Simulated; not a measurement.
# CHBSi (triplet): one geometry, many settings

Aim: run CHBSi (triplet) at one geometry under a spread of methods and options, and see what each costs and gives.

The runs use an electronic-structure code, Gaussian basis; the settings change from run to run.

9 further runs of the same task are left out: 3 that didn't finish, 6 set aside as unsound or not needed.

## (1) The geometry

The geometry is a PBE0/def2-TZVP stationary point (not a proven minimum) of the parent state, kept for this charge and spin.

4 atoms, charge 0, spin multiplicity 3.

Atoms are counted from 1 here; the program's logs count them from 0.

Bond lengths: B1–C3 1.366 Å, B1–H4 1.176 Å, Si2–C3 1.685 Å. Angles: C3–B1–H4 178.2°, B1–C3–Si2 107.1°.

Coordinates:

```xyz
4
charge 0, multiplicity 3
B     0.0000   -0.2416    1.5456
Si    0.0000   -0.1636   -0.9140
C     0.0000    0.6849    0.5418
H     0.0000   -1.0115    2.4347
```

## (2) BCCD on UHF/STO-3G

in.yaml

```yaml
crystal:
  periodic: [false, false, false]
  atoms:
    - {symbol: B, position_ang: [0.000000, -0.241563, 1.545580]}
    - {symbol: Si, position_ang: [0.000000, -0.163599, -0.914026]}
    - {symbol: C, position_ang: [0.000000, 0.684873, 0.541816]}
    - {symbol: H, position_ang: [0.000000, -1.011482, 2.434693]}
basis:
  gaussian: {orbitals: STO-3G, point_charges: [{charge: -1.00, position_ang: [4.532, -0.106, -0.455]}]}
magnetization: {spin_polarized: true, initial_magnetization: 2}
correlation: {method: bccd, electrons: all}
scf: {lower_state_search: off}
output: {forces: true}
```

Command:

```console
> dft run in.yaml --threads 1 --pin off --events-out ev --progress --plain --max-ram 2393MiB
```

What it wrote, cut to the lines that bear on the results:

```text
Functional definition: HF
  name "HF"
  cite "Fock, Z. Phys. 61, 126 (1930) doi:10.1007/BF01340294"
  parent pbe
[...]
238 factors; integrals over basis functions are off by at most 6.5e-5 eV
[...]
mean field -9461.34086090 eV, -347.6978635110 hartree, gradient 3.0e-6 eV, S^2 2.072620; 0 other end points of the search recorded, 0 dependent functions left out
reference -9461.34086090 eV, -347.6978635110 hartree; 14, 12 occupied and 6, 8 virtual orbitals, 238 factors
second order -3.03811771 eV of doubles, -0.00000000 eV of singles
cycle   1  -3.52065698 eV  change   -4.8e-1 eV  update   9.8e-2
[...]
cycle   6  -4.30837743 eV  change    3.2e-8 eV  update   3.8e-8
[...]
Total energy: -9465.64923834 eV, -347.8561934614 hartree
Atom 0 at     0.000000    -0.241563     1.545580 Å, force    -0.064728    -0.448539     0.721655 eV/Å
Atom 1 at     0.000000    -0.163599    -0.914026 Å, force     0.229781    -0.700526    -1.663641 eV/Å
Atom 2 at     0.000000     0.684873     0.541816 Å, force    -0.148629     0.887558     1.222577 eV/Å
Atom 3 at     0.000000    -1.011482     2.434693 Å, force     0.005421     0.289512    -0.199511 eV/Å
Dipole moment:     0.073893    -0.161144    -0.602572 e Å
Checks for a lower state left out: starts, cluster_reference, orbital_swaps, neighbouring_geometries, increment
```

Run time: 2.8 s. Hardware: 1 thread of Arm Neoverse V2, shared host.

From the report: ⟨S²⟩ of the determinant 2.073 (pure triplet: 2.00); correlation -4.3084 eV; largest double amplitude 0.11.

## (3) MP2 on ROHF/cc-pVDZ

in.yaml

```yaml
crystal:
  periodic: [false, false, false]
  atoms:
    - {symbol: B, position_ang: [0.000000, -0.241563, 1.545580]}
    - {symbol: Si, position_ang: [0.000000, -0.163599, -0.914026]}
    - {symbol: C, position_ang: [0.000000, 0.684873, 0.541816]}
    - {symbol: H, position_ang: [0.000000, -1.011482, 2.434693]}
basis:
  gaussian: {orbitals: cc-pVDZ}
magnetization: {spin_polarized: false, initial_magnetization: 2}
hamiltonian: {pseudopotentials: {relativity: none}}
correlation: {method: mp2, electrons: outside_noble_gas}
output: {forces: true}
```

Same command.

What it wrote, cut to the lines that bear on the results:

```text
Functional definition: HF
  name "HF"
  cite "Fock, Z. Phys. 61, 126 (1930) doi:10.1007/BF01340294"
  parent pbe
[...]
493 factors; integrals over basis functions are off by at most 9.4e-4 eV
[...]
mean field -9574.62495396 eV, -351.8609771443 hartree, gradient 1.5e-6 eV, S^2 2.000000; 22 other end points of the search recorded, 0 dependent functions left out
[...]
7 core orbitals not correlated: weight in the atoms' cores, before any rotation towards them, 1.000 or more for the frozen orbitals, at most 0.000 for the correlated occupied ones
reference -9574.62495396 eV, -351.8609771443 hartree; 7, 5 occupied and 37, 39 virtual orbitals, 493 factors
second order -6.41916636 eV of doubles, -0.10278040 eV of singles
[...]
Total energy: -9581.14690073 eV, -352.1006542671 hartree
Atom 0 at     0.000000    -0.241563     1.545580 Å, force    -0.000000    -1.102050     3.197265 eV/Å
Atom 1 at     0.000000    -0.163599    -0.914026 Å, force    -0.000000    -2.104265    -5.760376 eV/Å
Atom 2 at     0.000000     0.684873     0.541816 Å, force     0.000000     3.364604     2.405245 eV/Å
Atom 3 at     0.000000    -1.011482     2.434693 Å, force    -0.000000    -0.158289     0.157866 eV/Å
Dipole moment:    -0.000000    -0.126666     0.382189 e Å
```

Run time: 6.5 s. Hardware: 1 thread of Arm Neoverse V2, shared host.

## (4) MRCISD+Q(10,7)/STO-3G

Changes to in.yaml since step 3:

```diff
@@ -8,6 +8,5 @@
 basis:
-  gaussian: {orbitals: cc-pVDZ}
+  gaussian: {orbitals: STO-3G}
 magnetization: {spin_polarized: false, initial_magnetization: 2}
-hamiltonian: {pseudopotentials: {relativity: none}}
-correlation: {method: mp2, electrons: outside_noble_gas}
-output: {forces: true}
+correlation: {method: fic_mrcisd_q, electrons: valence, active_space: {window: {electrons: 10, orbitals: 7}, states: [{multiplicity: 3, weights: [1, 1, 1, 1]}], root: 3}}
+scf: {lower_state_search: off}
```

The command is unchanged.

What it wrote, cut to the lines that bear on the results:

```text
Functional definition: HF
  name "HF"
  cite "Fock, Z. Phys. 61, 126 (1930) doi:10.1007/BF01340294"
  parent pbe
[...]
350 factors; integrals over basis functions are off by at most 3.4e-8 eV
[...]
mean field -9460.90570369 eV, -347.6818717783 hartree, gradient 2.9e-6 eV, S^2 2.000000; 0 other end points of the search recorded, 0 dependent functions left out
reference -9460.90570369 eV, -347.6818717783 hartree; 14, 12 occupied and 6, 8 virtual orbitals, 350 factors
state -9461.80744679 eV, -347.7150102261 hartree
state -9461.50800839 eV, -347.7040060679 hartree
state -9461.20815882 eV, -347.6929867993 hartree
state -9460.53246937 eV, -347.6681556703 hartree
contracted CI cycle   1: correlation 0.00000000 eV, 0.0000000000 hartree, residual 1.27e1 eV
contracted CI cycle   2: correlation -3.23796809 eV, -0.1189931325 hartree, residual 2.99e0 eV
[...]
contracted CI cycle   5: correlation -3.45168810 eV, -0.1268471980 hartree, residual 1.90e-1 eV
contracted CI cycle   6: correlation -3.45279343 eV, -0.1268878182 hartree, residual 7.25e-2 eV
contracted CI cycle   7: correlation -3.45297205 eV, -0.1268943822 hartree, residual 2.65e-2 eV
contracted CI cycle   8: correlation -3.45299964 eV, -0.1268953963 hartree, residual 1.31e-2 eV
contracted CI cycle   9: correlation -3.45300647 eV, -0.1268956472 hartree, residual 6.70e-3 eV
contracted CI cycle  10: correlation -3.45300811 eV, -0.1268957074 hartree, residual 2.84e-3 eV
contracted CI cycle  11: correlation -3.45300840 eV, -0.1268957182 hartree, residual 1.09e-3 eV
contracted CI cycle  12: correlation -3.45300844 eV, -0.1268957196 hartree, residual 3.38e-4 eV
state -9460.53246937 eV, -347.6681556703 hartree; corrected -9464.36199974 eV, -347.8088883154 hartree
Total energy: -9464.36199974 eV, -347.8088883154 hartree
Checks for a lower state left out: stability, starts, cluster_reference, orbital_swaps, neighbouring_geometries, increment
```

Wall time 1.7 s (1 thread of Arm Neoverse V2, shared host).

From the report: 220 determinants; active occupations (of the averaged states) 2.00, 1.98, 1.88, 1.56, 1.50, 0.60, 0.48.

## (5) CASCI(10,6)/STO-3G

Changes to in.yaml since step 4:

```diff
@@ -10,3 +10,2 @@
 magnetization: {spin_polarized: false, initial_magnetization: 2}
-correlation: {method: fic_mrcisd_q, electrons: valence, active_space: {window: {electrons: 10, orbitals: 7}, states: [{multiplicity: 3, weights: [1, 1, 1, 1]}], root: 3}}
-scf: {lower_state_search: off}
+correlation: {active_space: {window: {electrons: 10, orbitals: 6}, fixed_orbitals: true, states: [{multiplicity: 3, weights: [1, 1, 1, 1]}], root: 3}}
```

Same command.

What it wrote, cut to the lines that bear on the results:

```text
Functional definition: HF
  name "HF"
  cite "Fock, Z. Phys. 61, 126 (1930) doi:10.1007/BF01340294"
  parent pbe
[...]
350 factors; integrals over basis functions are off by at most 3.4e-8 eV
[...]
mean field -9461.16733638 eV, -347.6914866023 hartree, gradient 2.0e-6 eV, S^2 2.000000; 13 other end points of the search recorded, 0 dependent functions left out
reference -9461.16733638 eV, -347.6914866023 hartree; 14, 12 occupied and 6, 8 virtual orbitals, 350 factors
state -9461.16860676 eV, -347.6915332879 hartree
state -9460.70533626 eV, -347.6745084113 hartree
state -9459.13626061 eV, -347.6168459446 hartree
state -9455.34132746 eV, -347.4773847235 hartree
Total energy: -9455.34132746 eV, -347.4773847235 hartree
```

It took 0.54 s on 1 thread of Arm Neoverse V2, shared host.

From the report: 20 determinants; active occupations (of the averaged states) 2.00, 1.86, 1.75, 1.64, 1.63, 1.12.

## (6) BCCD(T) on ROHF/6-31G

Changes to in.yaml since step 5:

```diff
@@ -8,4 +8,4 @@
 basis:
-  gaussian: {orbitals: STO-3G}
+  gaussian: {orbitals: 6-31G}
 magnetization: {spin_polarized: false, initial_magnetization: 2}
-correlation: {active_space: {window: {electrons: 10, orbitals: 6}, fixed_orbitals: true, states: [{multiplicity: 3, weights: [1, 1, 1, 1]}], root: 3}}
+correlation: {method: bccd_t, electrons: all, diis_vectors: 12}
```

Launched as before.

What it wrote, cut to the lines that bear on the results:

```text
Functional definition: HF
  name "HF"
  cite "Fock, Z. Phys. 61, 126 (1930) doi:10.1007/BF01340294"
  parent pbe
[...]
425 factors; integrals over basis functions are off by at most 2.1e-4 eV
[...]
mean field -9572.57117491 eV, -351.7855021562 hartree, gradient 3.6e-6 eV, S^2 2.000000; 22 other end points of the search recorded, 0 dependent functions left out
[...]
determinant -9572.57117491 eV, -351.7855021562 hartree, with singles and doubles -9577.59445167 eV, -351.9701041723 hartree
determinant -9572.40059180 eV, -351.7792333425 hartree, with singles and doubles -9577.43951980 eV, -351.9644105312 hartree
determinant -9572.23188322 eV, -351.7730334166 hartree, with singles and doubles -9577.91266533 eV, -351.9817983086 hartree
determinant -9572.22530571 eV, -351.7727916973 hartree, with singles and doubles -9577.99008631 eV, -351.9846434770 hartree
[...]
determinant -9569.85530010 eV, -351.6856955979 hartree, with singles and doubles -9575.11805505 eV, -351.8790982750 hartree
determinant -9569.30662420 eV, -351.6655321304 hartree, with singles and doubles -9574.66557288 eV, -351.8624698618 hartree
determinant -9572.57117491 eV, -351.7855021562 hartree, with singles and doubles -9577.71260912 eV, -351.9744463785 hartree
determinant -9572.23188322 eV, -351.7730334166 hartree, with singles and doubles -9578.01221772 eV, -351.9854567914 hartree
determinant -9572.22530571 eV, -351.7727916973 hartree, with singles and doubles -9577.98945550 eV, -351.9846202954 hartree
reference -9572.22530571 eV, -351.7727916973 hartree; 14, 12 occupied and 19, 21 virtual orbitals, 425 factors
second order -5.18320111 eV of doubles, -0.06877963 eV of singles
cycle   1  -5.73781430 eV  change    2.6e-2 eV  update   1.8e-2
[...]
cycle  12  -5.74278233 eV  change    1.4e-5 eV  update   2.6e-5
perturbative correction -0.32636226 eV, -0.0119935918 hartree
Total energy: -9578.29445030 eV, -351.9958286473 hartree
```

Wall time 12 s (1 thread of Arm Neoverse V2, shared host).

From the report: correlation -6.0691 eV; largest double amplitude 0.09.

(Continued in part 2 of 2.)
